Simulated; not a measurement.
With HSE06 (plane waves, PAW), KNbO3 in the cubic perovskite structure (Pm-3m) relaxes to a = 3.981 Å. K has 12 nearest neighbours from 2.82 Å (cuboctahedral); Nb has 6 nearest neighbours from 1.99 Å (octahedral).

The Kohn–Sham gap is 2.85 eV (indirect). The valence maximum lies at R and the conduction minimum at Γ. Gap from HSE06 with spin–orbit coupling: 2.80 eV (at the special points and the edges found without it).

The bulk modulus is 202 GPa. Bader charges are K +0.84, Nb +2.96, O -1.27 e.

Measured, for comparison: a (Å) 4.020 [high temperature; as given in Yubo Zhang, Jianwei Sun, John P. Perdew et al., Physical review. B. (2017), arXiv:1702.04817] against 3.981. The calculation is for a static lattice.

This is a known high-temperature phase of the composition, computed here at zero pressure and temperature. The cell was relaxed with HSE06 under the symmetry of its start; its stability against distortions is not shown here. No spin polarisation was allowed. The hybrid was solved on a coarse mesh, the path and, where they were found, the r²SCAN edge points; its band edges are the extreme levels among these. Spin–orbit coupling is left out wherever it is not named.

Potentials: the later of the program's two PAW sets.
